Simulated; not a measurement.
YN (rock salt): measured values beside static-lattice DFT from the program (plane waves, PAW), each functional on its own relaxed cell.

Basis and source of the measured values:
- a, V: temperature not stated; as given in G. Soto, M.G. Moreno-Armenta, A. Reyes-Serrato, Computational Materials Science (2007), arXiv:cond-mat/0703568
- ΔH_f: room temperature; 298 K; as given in Rico Friedrich, Stefano Curtarolo, The Journal of Chemical Physics (2024), arXiv:2310.18187

```json
[
 {"quantity": "a (Å)", "measured": "4.877", "LDA": "4.820", "PBE": "4.906"},
 {"quantity": "V (Å³/atom)", "measured": "14.50", "LDA": "14.00", "PBE": "14.76"},
 {"quantity": "ΔH_f (eV/atom)", "measured": "-1.55", "LDA": "-2.02", "PBE": "-1.69"}
]
```

Where the basis is not the static lattice, differences also hold thermal and zero-point effects, which the calculations leave out.

All cells were relaxed under the symmetry of their starts (and spin orders); stability against distortions was not tested throughout. Rows with no word on spin ran without spin polarisation. Spin–orbit coupling is left out wherever it is not named.

Potentials: the earlier of the program's two PAW sets. The files were generated under PBE; for other functionals the program regenerates the frozen cores, and for LDA and PBEsol the local potential too.

The program is a plane-wave DFT code.

Formation energies count from the lowest solids of the elements computed at the same level, not from gases.
